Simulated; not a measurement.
In the unnamed program at the PBEsol level (PAW), Fe in the bcc (W type) structure (Im-3m) relaxes to a = 2.785 Å.

Electronic character: metallic (no gap). The magnetic state found is ferromagnetic. The net moment is 2.08 μB per atom.

An equation-of-state fit gives a bulk modulus of 2240 kbar. The relaxed-ion elastic constants in GPa are C11 = 324, C12 = 176, C44 = 137. The elastic constants imply a Debye temperature near 531 K.

Measured, for comparison: a (Å) 2.853 [static lattice; 0 K; as given in Daniel Mejia-Rodriguez, S. B. Trickey, Physical review. B. (2018), arXiv:1807.09216] against 2.785; B₀ (GPa) 174 [static lattice; 0 K; as given in H. Levämäki, M. P. J. Punkkinen, K. Kokko et al., Physical Review B (2014), arXiv:1402.3671] against 224; C11 (GPa) 243 [0 K or low temperature; 4 K; as given in Xianwei Sha, R. E. Cohen, Physical Review B (2006), arXiv:cond-mat/0612308] against 324. The calculation is for a static lattice.

The cell was relaxed with PBEsol under the symmetry of its start. Spin order of the final state: ferromagnetic, chosen from 3 collinear starts compared on coarse meshes (ties went to the first, and starts can fall back to one state), not a proven ground state. Textbook magnetic order: ferromagnetic. As this level gives no gap, shear constants depend on the k-mesh and smearing (Fermi–Dirac, 0.1 eV here). On the denser mesh and wider smearing of the elastic run this cell carries a stress of 0.4 GPa.

Potentials: the earlier of the program's two PAW sets. The files were generated under PBE; for other functionals the program regenerates the frozen cores, and for LDA and PBEsol the local potential too.
